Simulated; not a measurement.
Question: RuO₂ (rutile, space group No. 136) is relaxed with plane-wave PAW PBE. What lattice parameters of the conventional cell result?

Answer: a = 4.522 Å, c = 3.120 Å.

Question: Give the free coordinates with the occupied sites.

Answer: In one choice of origin and axes:

| atom | site | symmetry | x | y | z |
|---|---|---|---|---|---|
| Ru | 2a | m.mm | 0.0000 | 0.0000 | 0.0000 |
| O | 4f | m.2m | 0.3057 | 0.3057 | 0.0000 |

Question: Is it a metal or does it have a gap at this level?

Answer: No gap at this level.

Measured, for comparison: a (Å) 4.497 [room temperature; as given in Zenji Hiroi, Progress in Solid State Chemistry (2015), arXiv:1503.02262] against 4.522; c (Å) 3.105 [room temperature; as given in Zenji Hiroi, Progress in Solid State Chemistry (2015), arXiv:1503.02262] against 3.120. The calculation is for a static lattice.

Space group P4_2/mnm (rutile). The cell was relaxed with PBE under the symmetry of its start. No spin polarisation was allowed. Scalar-relativistic: spin–orbit coupling is off unless named, which matters more the heavier the elements.

Potentials: the later of the program's two PAW sets.
